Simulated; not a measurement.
## 1T (CdI2-type) ZrS2

All values below come from PBEsol+SOC (PAW).

Numerical settings: plane-wave cutoff 520 eV, 12×12×6 k mesh (along the axes of the cell as run), Fermi–Dirac smearing 0.01 eV, PAW data made under PBE.

Cell (measured lattice):

ZrS₂ is taken in the trigonal space group P-3m1 (No. 164), the CdI2 type structure, Pearson symbol hP3. Lattice parameters: a = b = 3.6620 Å, c = 5.8130 Å, α = β = 90.00°, γ = 120.00°. Zr on 1a has 6 S at 2.555 Å (octahedral). S on 2d has 3 Zr at 2.555 Å (trigonal pyramidal). (Neighbours: up to the widest gap in distance over summed covalent radii, below 1.35, at either atom; cation-cation and far metal-metal contacts left out.)

```yaml
band_gap: 0.78 eV (indirect)
smallest_direct_gap_on_the_k_points_sampled: 1.41 eV
```

Measured, for comparison: band gap 1.7 eV (temperature not stated, not corrected to a static lattice, fundamental, indirect, our sources range from 1.68 to 1.78; as tabulated in Rybak et al. (2022), arXiv:2210.12074). Computed (rounded) less measured: band gap -0.92 eV (-0.90 eV to -1.00 eV over the range).

Note: cell and atoms aren't relaxed at this level (pressure -0.9 GPa).

The program is a code for electronic structure.
